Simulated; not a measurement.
**AlH₃ (singlet): from Hartree-Fock to the top rungs at distance Al1–H3 = 2.889 Å, aug-cc-pVDZ**

Aim: climb from Hartree-Fock through coupled cluster and multireference methods for AlH₃ (singlet) at one geometry and basis, and see what each rung misses.

The runs use an electronic-structure code, Gaussian basis; aug-cc-pVDZ, core rule «outside noble gas», up to 5 orbitals frozen.

The runs, in order: UHF; CCSD(T) on RHF; CCSD(T) on UHF; BCCD(T) on RHF; CISD; CCSDT(Q) on RHF; CCSDT(Q) on UHF; CCSDTQ on RHF; CASSCF and MRCISD+Q, 2 electrons in 2 orbitals; CASSCF and NEVPT2, 2 electrons in 2 orbitals; CASSCF and MRCISD+Q, 6 electrons in 7 orbitals; CASSCF and MRCISD+Q(relaxed), 6 electrons in 7 orbitals; CASSCF and NEVPT2, 6 electrons in 7 orbitals; Full CI.

9 further runs of the same task are left out: 9 for a known fault of the program.

## (1) The geometry

The geometry derives from a PBE0/def2-TZVP stationary point (not a proven minimum). One bond is set to the value named and the two fragments are kept rigid.

4 atoms, charge 0, spin multiplicity 1.

Atoms are counted from 1 here; the program's logs count them from 0.

Bond lengths: Al1–H2 1.586 Å, Al1–H4 1.586 Å. Angles: H2–Al1–H4 120.0°.

In the tables R marks a restricted determinant and U an unrestricted one; 'pair' is the active space of 2 electrons in 2 orbitals; 'valence' is the active space of 6 electrons in 7 orbitals; energies count from the table's Hartree-Fock row.

## (2) UHF

Input file in.yaml:

```yaml
crystal:
  periodic: [false, false, false]
  atoms:
    - {symbol: Al, position_ang: [0.022247, -0.037701, 0.000077]}
    - {symbol: H, position_ang: [1.608023, -0.022650, -0.000006]}
    - {symbol: H, position_ang: [-1.445935, 2.450418, -0.005006]}
    - {symbol: H, position_ang: [-0.757606, -1.418546, 0.002950]}
basis:
  gaussian: {orbitals: aug-cc-pVDZ}
magnetization: {spin_polarized: true, initial_magnetization: 0}
hamiltonian: {xc: hf}
output: {orbitals: {seedname: orbitals}}
```

Launch:

```console
$ dft run in.yaml --threads 1 --pin off --events-out ev --progress --plain --max-ram 4096MiB --backend cpu
```

The log of the run:

```text
Functional definition: HF
  name "HF"
  cite "Fock, Z. Phys. 61, 126 (1930) doi:10.1007/BF01340294"
  parent pbe
  exchange = exact_x
  correlation = 0
627 factors; their error is unknown
mean field evaluation 1: about -6625.1846 eV, gradient 7.3e0 eV
mean field evaluation 2: about -6625.9689 eV, gradient 1.8e0 eV
mean field evaluation 4: about -6626.0266 eV, gradient 5.0e-2 eV
mean field evaluation 8: about -6626.2660 eV, gradient 2.7e-6 eV
mean field evaluation 16: about -6626.9591 eV, gradient 1.1e-2 eV
mean field evaluation 32: about -6623.3757 eV, gradient 2.9e0 eV
mean field -6626.95910748 eV, -243.5362552858 hartree, gradient 3.9e-5 eV, S^2 0.743688; 2 other end points of the search recorded, 0 dependent functions left out
reference -6626.95910748 eV, -243.5362552858 hartree; 8, 8 occupied and 46, 46 virtual orbitals, 627 factors
Total energy: -6626.95910748 eV, -243.5362552858 hartree
```

Wall time 0.49 s (1 thread of AMD EPYC 7R13, shared host).

From the report: ⟨S²⟩ of the determinant 0.744 (pure singlet: 0.00). The determinant is far from a pure spin state, so its energy mixes those of several spin states (harmless only where they are near-degenerate, as at dissociation).

The unrestricted solution breaks the spin symmetry, so the restricted determinant is unstable here.

## (3) CCSD(T) on RHF

Changes to in.yaml since step 2:

```diff
@@ -9,4 +9,3 @@
   gaussian: {orbitals: aug-cc-pVDZ}
-magnetization: {spin_polarized: true, initial_magnetization: 0}
-hamiltonian: {xc: hf}
-output: {orbitals: {seedname: orbitals}}
+magnetization: {spin_polarized: false}
+correlation: {method: ccsd_t, electrons: outside_noble_gas}
```

Launched as before.

The log of the run, shortened:

```text
Functional definition: HF
  name "HF"
  cite "Fock, Z. Phys. 61, 126 (1930) doi:10.1007/BF01340294"
  parent pbe
[...]
522 factors; integrals over basis functions are off by at most 5.1e-4 eV
[...]
mean field -6626.26643730 eV, -243.5108001260 hartree, gradient 1.6e-6 eV, S^2 0.000000; 0 other end points of the search recorded, 0 dependent functions left out; unrestricted orbitals would lower it
5 core orbitals not correlated: weight in the atoms' cores, before any rotation towards them, 1.000 or more for the frozen orbitals, at most 0.000 for the correlated occupied ones
reference -6626.26643730 eV, -243.5108001260 hartree; 3, 3 occupied and 46, 46 virtual orbitals, 522 factors
second order -2.41971530 eV of doubles, -0.00000000 eV of singles
cycle   1  -3.01283585 eV  change   -5.9e-1 eV  update   9.4e-2
[...]
cycle  11  -3.44995958 eV  change    1.6e-6 eV  update   3.5e-6
perturbative correction -0.09006624 eV, -0.0033098733 hartree
Total energy: -6629.80646312 eV, -243.6408936756 hartree
```

It took 0.73 s on 1 thread of AMD EPYC 7R13, shared host.

From the report: correlation -3.5400 eV; T1 0.039; largest double amplitude 0.23.

## (4) CCSD(T) on UHF

Changes to in.yaml since step 3:

```diff
@@ -9,3 +9,3 @@
   gaussian: {orbitals: aug-cc-pVDZ}
-magnetization: {spin_polarized: false}
+magnetization: {spin_polarized: true, initial_magnetization: 0}
 correlation: {method: ccsd_t, electrons: outside_noble_gas}
```

The command is unchanged.

The log of the run, shortened:

```text
Functional definition: HF
  name "HF"
  cite "Fock, Z. Phys. 61, 126 (1930) doi:10.1007/BF01340294"
  parent pbe
[...]
522 factors; integrals over basis functions are off by at most 5.1e-4 eV
[...]
mean field -6626.95953800 eV, -243.5362711069 hartree, gradient 2.9e-6 eV, S^2 0.743690; 7 other end points of the search recorded, 0 dependent functions left out
determinant -6626.95953800 eV, -243.5362711069 hartree, with singles and doubles -6629.62649330 eV, -243.6342799064 hartree
determinant -6624.80587976 eV, -243.4571256266 hartree, with singles and doubles -6627.19560788 eV, -243.5449465152 hartree
determinant -6623.45961813 eV, -243.4076514239 hartree, with singles and doubles -6627.97102643 eV, -243.5734426212 hartree
determinant -6626.26643730 eV, -243.5108001260 hartree, with singles and doubles -6629.74858262 eV, -243.6387666064 hartree
5 core orbitals not correlated: weight in the atoms' cores, before any rotation towards them, 1.000 or more for the frozen orbitals, at most 0.000 for the correlated occupied ones
reference -6626.95953800 eV, -243.5362711069 hartree; 3, 3 occupied and 46, 46 virtual orbitals, 522 factors
second order -1.73610889 eV of doubles, -0.00000000 eV of singles
cycle   1  -2.65083736 eV  change   -1.1e-1 eV  update   2.4e-2
[...]
cycle  13  -2.73495964 eV  change   -2.2e-6 eV  update   3.9e-6
perturbative correction -0.08453891 eV, -0.0031067476 hartree
Total energy: -6629.77903655 eV, -243.6398857675 hartree
```

Wall time 4.2 s (1 thread of AMD EPYC 7R13, shared host).

From the report: ⟨S²⟩ of the determinant 0.744 (pure singlet: 0.00); correlation -2.8195 eV; T1 0.116; largest double amplitude 0.14. The determinant is far from a pure spin state, so its energy mixes those of several spin states (harmless only where they are near-degenerate, as at dissociation).

## (5) BCCD(T) on RHF

Changes to in.yaml since step 4:

```diff
@@ -9,3 +9,3 @@
   gaussian: {orbitals: aug-cc-pVDZ}
-magnetization: {spin_polarized: true, initial_magnetization: 0}
-correlation: {method: ccsd_t, electrons: outside_noble_gas}
+magnetization: {spin_polarized: false}
+correlation: {method: bccd_t, electrons: outside_noble_gas}
```

Launched as before.

The log of the run, shortened:

```text
Functional definition: HF
  name "HF"
  cite "Fock, Z. Phys. 61, 126 (1930) doi:10.1007/BF01340294"
  parent pbe
[...]
522 factors; integrals over basis functions are off by at most 5.1e-4 eV
[...]
mean field -6626.26643730 eV, -243.5108001260 hartree, gradient 1.6e-6 eV, S^2 0.000000; 0 other end points of the search recorded, 0 dependent functions left out; unrestricted orbitals would lower it
5 core orbitals not correlated: weight in the atoms' cores, before any rotation towards them, 1.000 or more for the frozen orbitals, at most 0.000 for the correlated occupied ones
reference -6626.26643730 eV, -243.5108001260 hartree; 3, 3 occupied and 46, 46 virtual orbitals, 522 factors
second order -2.41971530 eV of doubles, -0.00000000 eV of singles
cycle   1  -3.03142526 eV  change   -6.1e-1 eV  update   9.4e-2
[...]
cycle  11  -3.44646356 eV  change   -8.7e-7 eV  update   4.3e-6
perturbative correction -0.09172200 eV, -0.0033707212 hartree
Total energy: -6629.80462286 eV, -243.6408260470 hartree
```

Wall time 1.1 s (1 thread of AMD EPYC 7R13, shared host).

From the report: correlation -3.5382 eV; largest double amplitude 0.24.

## (6) CISD

Changes to in.yaml since step 5:

```diff
@@ -9,3 +9,2 @@
   gaussian: {orbitals: aug-cc-pVDZ}
-magnetization: {spin_polarized: false}
-correlation: {method: bccd_t, electrons: outside_noble_gas}
+correlation: {active_space: {ras: {orbitals: [3, 0, 46], electrons: 6, max_holes: 2, max_particles: 2}, fixed_orbitals: true}}
```

Same command.

The log of the run:

```text
Functional definition: HF
  name "HF"
  cite "Fock, Z. Phys. 61, 126 (1930) doi:10.1007/BF01340294"
  parent pbe
  exchange = exact_x
  correlation = 0
522 factors; integrals over basis functions are off by at most 5.1e-4 eV
mean field evaluation 1: about -6625.4269 eV, gradient 1.0e1 eV
mean field evaluation 2: about -6625.4265 eV, gradient 1.0e1 eV
mean field evaluation 4: about -6626.2614 eV, gradient 7.4e-1 eV
mean field evaluation 8: about -6626.2664 eV, gradient 3.7e-5 eV
mean field -6626.26643730 eV, -243.5108001260 hartree, gradient 1.6e-6 eV, S^2 0.000000; 0 other end points of the search recorded, 0 dependent functions left out
reference -6626.26643730 eV, -243.5108001260 hartree; 8, 8 occupied and 46, 46 virtual orbitals, 522 factors
state -6629.47311764 eV, -243.6286434551 hartree
Total energy: -6629.47311764 eV, -243.6286434551 hartree
```

Run time: 1.7 s. Hardware: 1 thread of AMD EPYC 7R13, shared host.

From the report: 7,609 determinants.

## (7) CCSDT(Q) on RHF

Changes to in.yaml since step 6:

```diff
@@ -9,2 +9,3 @@
   gaussian: {orbitals: aug-cc-pVDZ}
-correlation: {active_space: {ras: {orbitals: [3, 0, 46], electrons: 6, max_holes: 2, max_particles: 2}, fixed_orbitals: true}}
+magnetization: {spin_polarized: false}
+correlation: {method: ccsdt_q, electrons: outside_noble_gas}
```

The command is unchanged.

The log of the run, shortened:

```text
Functional definition: HF
  name "HF"
  cite "Fock, Z. Phys. 61, 126 (1930) doi:10.1007/BF01340294"
  parent pbe
[...]
917 factors; integrals over basis functions are off by at most 2.3e-7 eV
[...]
mean field -6626.26645986 eV, -243.5108009552 hartree, gradient 1.6e-6 eV, S^2 0.000000; 0 other end points of the search recorded, 0 dependent functions left out; unrestricted orbitals would lower it
5 core orbitals not correlated: weight in the atoms' cores, before any rotation towards them, 1.000 or more for the frozen orbitals, at most 0.000 for the correlated occupied ones
reference -6626.26645986 eV, -243.5108009552 hartree; 3, 3 occupied and 46, 46 virtual orbitals, 917 factors
second order -2.41972840 eV of doubles, -0.00000000 eV of singles
cycle   1  -3.01282838 eV  change   -5.9e-1 eV  update   9.7e-2
[...]
cycle  15  -3.56583790 eV  change    6.4e-7 eV  update   2.6e-7
perturbative correction -0.00487715 eV, -0.0001792320 hartree
Total energy: -6629.83717491 eV, -243.6420223130 hartree
```

Wall time 6 s (1 thread of AMD EPYC 7R13, shared host); peak memory 0.25 GiB.

From the report: correlation -3.5707 eV; T1 0.041; largest double amplitude 0.26.

## (8) CCSDT(Q) on UHF

Changes to in.yaml since step 7:

```diff
@@ -9,3 +9,3 @@
   gaussian: {orbitals: aug-cc-pVDZ}
-magnetization: {spin_polarized: false}
+magnetization: {spin_polarized: true, initial_magnetization: 0}
 correlation: {method: ccsdt_q, electrons: outside_noble_gas}
```

The command is unchanged.

The log of the run, shortened:

```text
Functional definition: HF
  name "HF"
  cite "Fock, Z. Phys. 61, 126 (1930) doi:10.1007/BF01340294"
  parent pbe
[...]
917 factors; integrals over basis functions are off by at most 2.3e-7 eV
[...]
mean field -6626.95956244 eV, -243.5362720053 hartree, gradient 8.5e-7 eV, S^2 0.743691; 7 other end points of the search recorded, 0 dependent functions left out
determinant -6626.95956244 eV, -243.5362720053 hartree, with singles and doubles -6629.62652131 eV, -243.6342809358 hartree
determinant -6624.80590269 eV, -243.4571264693 hartree, with singles and doubles -6627.19563132 eV, -243.5449473766 hartree
determinant -6623.45964341 eV, -243.4076523531 hartree, with singles and doubles -6627.97105654 eV, -243.5734437277 hartree
determinant -6626.26645986 eV, -243.5108009552 hartree, with singles and doubles -6629.74860522 eV, -243.6387674367 hartree
5 core orbitals not correlated: weight in the atoms' cores, before any rotation towards them, 1.000 or more for the frozen orbitals, at most 0.000 for the correlated occupied ones
reference -6626.95956244 eV, -243.5362720053 hartree; 3, 3 occupied and 46, 46 virtual orbitals, 917 factors
second order -1.73611460 eV of doubles, -0.00000000 eV of singles
cycle   1  -2.15927521 eV  change   -4.2e-1 eV  update   6.5e-2
[...]
cycle  26  -2.87112786 eV  change    1.4e-7 eV  update   8.2e-8
perturbative correction -0.00602232 eV, -0.0002213161 hartree
Total energy: -6629.83671262 eV, -243.6420053240 hartree
```

Run time: 27 s. Hardware: 1 thread of AMD EPYC 7R13, shared host; peak memory 0.38 GiB.

From the report: ⟨S²⟩ of the determinant 0.744 (pure singlet: 0.00); correlation -2.8772 eV; T1 0.135; largest double amplitude 0.17. The determinant is far from a pure spin state, so its energy mixes those of several spin states (harmless only where they are near-degenerate, as at dissociation).

## (9) CCSDTQ on RHF

Changes to in.yaml since step 8:

```diff
@@ -9,3 +9,3 @@
   gaussian: {orbitals: aug-cc-pVDZ}
-magnetization: {spin_polarized: true, initial_magnetization: 0}
-correlation: {method: ccsdt_q, electrons: outside_noble_gas}
+magnetization: {spin_polarized: false}
+correlation: {method: ccsdtq, electrons: outside_noble_gas}
```

Launch:

```console
$ dft run in.yaml --threads 2 --pin off --events-out ev --progress --plain --max-ram 24576MiB --backend cuda --devices 0, --max-vram 18GiB
```

The log of the run, shortened:

```text
Functional definition: HF
  name "HF"
  cite "Fock, Z. Phys. 61, 126 (1930) doi:10.1007/BF01340294"
  parent pbe
[...]
917 factors; integrals over basis functions are off by at most 2.3e-7 eV
[...]
mean field -6626.26645986 eV, -243.5108009552 hartree, gradient 1.6e-6 eV, S^2 0.000000; 0 other end points of the search recorded, 0 dependent functions left out; unrestricted orbitals would lower it
5 core orbitals not correlated: weight in the atoms' cores, before any rotation towards them, 1.000 or more for the frozen orbitals, at most 0.000 for the correlated occupied ones
reference -6626.26645986 eV, -243.5108009552 hartree; 3, 3 occupied and 46, 46 virtual orbitals, 917 factors
second order -2.41972840 eV of doubles, -0.00000000 eV of singles
cycle   1  -3.01283046 eV  change   -5.9e-1 eV  update   9.7e-2
[...]
cycle  16  -3.57154311 eV  change   -1.6e-7 eV  update   5.7e-7
Total energy: -6629.83800297 eV, -243.6420527435 hartree
```

It took 16 s on 1 × H100 (card shared with other runs) with 2 threads of AMD EPYC 7R13, shared host; peak host memory 0.81 GiB.

From the report: correlation -3.5715 eV; T1 0.041; largest double amplitude 0.26.

## (10) CASSCF and MRCISD+Q, 2 electrons in 2 orbitals

Changes to in.yaml since step 9:

```diff
@@ -9,3 +9,2 @@
   gaussian: {orbitals: aug-cc-pVDZ}
-magnetization: {spin_polarized: false}
-correlation: {method: ccsdtq, electrons: outside_noble_gas}
+correlation: {method: fic_mrcisd_q, electrons: outside_noble_gas, active_space: {window: {electrons: 2, orbitals: 2}}}
```

Same command.

The log of the run, shortened:

```text
Functional definition: HF
  name "HF"
  cite "Fock, Z. Phys. 61, 126 (1930) doi:10.1007/BF01340294"
  parent pbe
[...]
522 factors; integrals over basis functions are off by at most 5.1e-4 eV
[...]
mean field -6626.26643730 eV, -243.5108001260 hartree, gradient 1.6e-6 eV, S^2 0.000000; 0 other end points of the search recorded, 0 dependent functions left out; unrestricted orbitals would lower it
reference -6626.26643730 eV, -243.5108001260 hartree; 8, 8 occupied and 46, 46 virtual orbitals, 522 factors
state -6627.52297443 eV, -243.5569770138 hartree
contracted CI cycle   1: correlation 0.00000000 eV, 0.0000000000 hartree, residual 1.05e1 eV
contracted CI cycle   2: correlation -2.13564160 eV, -0.0784833811 hartree, residual 1.70e0 eV
contracted CI cycle   3: correlation -2.19672235 eV, -0.0807280574 hartree, residual 4.23e-1 eV
contracted CI cycle   4: correlation -2.20173220 eV, -0.0809121658 hartree, residual 1.70e-1 eV
contracted CI cycle   5: correlation -2.20243780 eV, -0.0809380964 hartree, residual 5.77e-2 eV
contracted CI cycle   6: correlation -2.20252319 eV, -0.0809412344 hartree, residual 2.11e-2 eV
contracted CI cycle   7: correlation -2.20253468 eV, -0.0809416565 hartree, residual 6.86e-3 eV
contracted CI cycle   8: correlation -2.20253576 eV, -0.0809416962 hartree, residual 2.38e-3 eV
contracted CI cycle   9: correlation -2.20253589 eV, -0.0809417010 hartree, residual 7.43e-4 eV
state -6627.52297443 eV, -243.5569770138 hartree; corrected -6629.85583589 eV, -243.6427080914 hartree
Total energy: -6629.85583589 eV, -243.6427080914 hartree
```

It took 4.7 s on 1 × H100 (card shared with other runs) with 2 threads of AMD EPYC 7R13, shared host; peak host memory 0.81 GiB.

From the report: 4 determinants; active occupations 1.75, 0.25.

## (11) CASSCF and NEVPT2, 2 electrons in 2 orbitals

Changes to in.yaml since step 10:

```diff
@@ -9,2 +9,2 @@
   gaussian: {orbitals: aug-cc-pVDZ}
-correlation: {method: fic_mrcisd_q, electrons: outside_noble_gas, active_space: {window: {electrons: 2, orbitals: 2}}}
+correlation: {method: sc_nevpt2, electrons: outside_noble_gas, active_space: {window: {electrons: 2, orbitals: 2}}}
```

Launch:

```console
$ dft run in.yaml --threads 1 --pin off --events-out ev --progress --plain --max-ram 4096MiB --backend cpu
```

The log of the run:

```text
Functional definition: HF
  name "HF"
  cite "Fock, Z. Phys. 61, 126 (1930) doi:10.1007/BF01340294"
  parent pbe
  exchange = exact_x
  correlation = 0
522 factors; integrals over basis functions are off by at most 5.1e-4 eV
mean field evaluation 1: about -6625.4269 eV, gradient 1.0e1 eV
mean field evaluation 2: about -6625.4265 eV, gradient 1.0e1 eV
mean field evaluation 4: about -6626.2614 eV, gradient 7.4e-1 eV
mean field evaluation 8: about -6626.2664 eV, gradient 3.7e-5 eV
mean field -6626.26643730 eV, -243.5108001260 hartree, gradient 1.6e-6 eV, S^2 0.000000; 0 other end points of the search recorded, 0 dependent functions left out; unrestricted orbitals would lower it
reference -6626.26643730 eV, -243.5108001260 hartree; 8, 8 occupied and 46, 46 virtual orbitals, 522 factors
state -6627.52297443 eV, -243.5569770138 hartree
state -6627.52297443 eV, -243.5569770138 hartree; corrected -6629.19021185 eV, -243.6182468589 hartree
Total energy: -6629.19021185 eV, -243.6182468589 hartree
```

Run time: 0.88 s. Hardware: 1 thread of AMD EPYC 7R13, shared host.

From the report: 4 determinants; active occupations 1.75, 0.25.

## (12) CASSCF and MRCISD+Q, 6 electrons in 7 orbitals

Changes to in.yaml since step 11:

```diff
@@ -9,2 +9,2 @@
   gaussian: {orbitals: aug-cc-pVDZ}
-correlation: {method: sc_nevpt2, electrons: outside_noble_gas, active_space: {window: {electrons: 2, orbitals: 2}}}
+correlation: {method: fic_mrcisd_q, electrons: outside_noble_gas, active_space: {window: {electrons: 6, orbitals: 7}, shells: [{species: Al, l: s, shell: 3}, {species: Al, l: p, shell: 3}, {species: H, l: s, shell: 1}]}}
```

The command is unchanged.

The log of the run, shortened:

```text
Functional definition: HF
  name "HF"
  cite "Fock, Z. Phys. 61, 126 (1930) doi:10.1007/BF01340294"
  parent pbe
[...]
917 factors; integrals over basis functions are off by at most 2.3e-7 eV
[...]
mean field -6626.26645986 eV, -243.5108009552 hartree, gradient 1.6e-6 eV, S^2 0.000000; 0 other end points of the search recorded, 0 dependent functions left out; unrestricted orbitals would lower it
reference -6626.26645986 eV, -243.5108009552 hartree; 8, 8 occupied and 46, 46 virtual orbitals, 917 factors
state -6628.39546789 eV, -243.5890405570 hartree
contracted CI cycle   1: correlation 0.00000000 eV, 0.0000000000 hartree, residual 8.39e0 eV
contracted CI cycle   2: correlation -1.30406299 eV, -0.0479234310 hartree, residual 2.11e0 eV
contracted CI cycle   3: correlation -1.38486718 eV, -0.0508929303 hartree, residual 6.20e-1 eV
contracted CI cycle   4: correlation -1.39103837 eV, -0.0511197171 hartree, residual 1.73e-1 eV
contracted CI cycle   5: correlation -1.39154649 eV, -0.0511383904 hartree, residual 4.91e-2 eV
contracted CI cycle   6: correlation -1.39159001 eV, -0.0511399896 hartree, residual 1.44e-2 eV
contracted CI cycle   7: correlation -1.39159365 eV, -0.0511401235 hartree, residual 4.43e-3 eV
contracted CI cycle   8: correlation -1.39159399 eV, -0.0511401359 hartree, residual 1.36e-3 eV
contracted CI cycle   9: correlation -1.39159402 eV, -0.0511401371 hartree, residual 3.59e-4 eV
state -6628.39546789 eV, -243.5890405570 hartree; corrected -6629.83873955 eV, -243.6420798123 hartree
Total energy: -6629.83873955 eV, -243.6420798123 hartree
Checks for a lower state left out: starts, orbital_swaps
```

It took 2.5 s on 1 thread of AMD EPYC 7R13, shared host.

From the report: 321 determinants; active occupations 1.98, 1.97, 1.76, 0.25, 0.03, 0.02, 0.01.

[end of part 1 of 2]
